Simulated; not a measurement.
System: 2H WSe₂. Method: RPBE (PAW).

Settings: plane-wave cutoff 520 eV, 12×12×4 k mesh (along the axes of the cell as run), Fermi–Dirac smearing 0.01 eV, no spin polarisation, scalar-relativistic PAW data made under PBE.

Response to compression and expansion:

Shape and atoms are relaxed at each volume.

```
V (Å³/atom)  P (GPa)  direct gap at Γ (eV)  smallest gap on the k mesh (eV)   c (Å)
-----------  -------  --------------------  -------------------------------  ------
27.172          0.08                 2.979                            1.472  16.812
27.738          0.06                 2.994                            1.473  17.160
28.304          0.00                 3.003                            1.470  17.499
28.871         -0.01                 3.013                            1.470  17.845
29.437         -0.03                 3.021                            1.469  18.192
```

The fundamental gap (1.47 eV at the equilibrium volume, with added k points) lies elsewhere than Γ–Γ.

Measured, for comparison: band gap 1.2 eV (room temperature, no zero-point or thermal correction, bulk 2H; as tabulated in Bastos et al. (2019), arXiv:1903.08112).

Note: RPBE has no dispersion term and hardly binds the layers. The relaxation started at 20.1 Å³/atom and ended at 28.3 Å³/atom, far above the volume of real 2H WSe₂. All rows therefore describe nearly decoupled layers, and their gaps are not those of the bulk crystal at its real layer spacing, to which the measured gap belongs.

Spin–orbit coupling is not included.

The program is an electronic-structure code.
